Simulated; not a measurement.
With plane-wave PAW r²SCAN, MgS in the rock salt structure (Fm-3m) relaxes to a = 5.203 Å. S has 6 nearest neighbours from 2.60 Å (octahedral); Mg has 6 nearest neighbours from 2.60 Å (octahedral). Against the elements it lies at -1.68 eV/atom, with no fitted shifts.

It is gapped at this level: 3.46 eV (indirect). The valence maximum lies at Γ and the conduction minimum at X (3 equivalent valleys). HSE06 on the same cell gives 3.80 eV. The electron mass is 0.30, 0.30, 0.52 mₑ (principal values).

The bulk modulus is 79.8 GPa. The relaxed-ion elastic constants in GPa are C11 = 151, C12 = 44.1, C44 = 60.3. The elastic constants imply a Debye temperature near 588 K. Perturbation theory gives ε∞ = 4.90. Letting the ions move raises it to ε0 = 14.5. Born charges are S -2.31, Mg +2.31 e. The phonon dispersion is stable (no imaginary branch). Without the LO–TO term the highest mode at Γ lies at 237 cm⁻¹. Bader charges are S -1.71, Mg +1.71 e.

Measured, for comparison: a (Å) 5.188 [static lattice; 0 K; as given in Tamar Goldzak, Xiao Wang, Hong-Zhou Ye et al., The Journal of Chemical Physics (2022), arXiv:2208.04865] against 5.203; B₀ (GPa) 81.0 [static lattice; 0 K; as given in Tamar Goldzak, Xiao Wang, Hong-Zhou Ye et al., The Journal of Chemical Physics (2022), arXiv:2208.04865] against 79.8; ω_TO (cm⁻¹) 240 [temperature not stated; as given in Artem Chmeruk, Maribel Núñez-Valdez, Applied Physics A (2023), arXiv:2212.11645] against 237. The calculation is for a static lattice.

The r²SCAN relaxation kept the symmetry of its start. The references are the lowest solids computed at this level, not always the standard phases.

Potentials: the later of the program's two PAW sets.
